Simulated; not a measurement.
## Data sheet: AlN (DFT)

AlN:
```
CELL_PARAMETERS angstrom
      0.00000     2.18252     2.18252
      2.18252     0.00000     2.18252
      2.18252     2.18252     0.00000
ATOMIC_POSITIONS crystal
  Al 0.00000 0.00000 0.00000
  N  0.25000 0.25000 0.25000
```

Space group F-43m (No. 216), zinc blende; conventional cell a = 4.365 Å, b = 4.365 Å, c = 4.365 Å, α = 90.00°, β = 90.00°, γ = 90.00°.

Method: plane-wave PAW HSE06. Geometry: relaxed at this level of theory. Other levels are named where they apply.

Cell and energy:

```
Item                  Value
---------------  ----------
Volume per atom    10.40 Å³
Density          3.27 g/cm³
```

Electronic structure:

```
Item                                                           Result
----------------------------------------  ---------------------------
Band gap                                           4.56 eV (indirect)
Valence-band maximum                                             at Γ
Conduction-band minimum                   at X (3 equivalent valleys)
Smallest direct gap on the standard path                      5.58 eV
```

Mechanics:

```
Item                                  Value
----------------------------------  -------
Bulk modulus (Birch–Murnaghan fit)  212 GPa
Pressure derivative B′                  3.8
```

Charges:

```
Item                        Result
-------------  -------------------
Bader charges  Al +2.47, N -2.47 e
```

Measured values beside these (the calculation is for a static lattice, so differences also hold thermal and zero-point effects unless the basis says static lattice):

| quantity | measured | HSE06 | basis and source |
|---|---|---|---|
| gap (eV) | 5.34 | 4.56 | temperature not stated; as given in Daiki Deguchi, Kazunori Sato, Hiori Kino et al., Japanese Journal of Applied Physics (2016), arXiv:1512.06930 |

Symmetry was held in the HSE06 relaxation. The hybrid was solved on a coarse mesh, the path and, where they were found, the r²SCAN edge points; its band edges are the extreme levels among these.

Potentials: the earlier of the program's two PAW sets. The files were generated under PBE; for other functionals the program regenerates the frozen cores, and for LDA and PBEsol the local potential too.
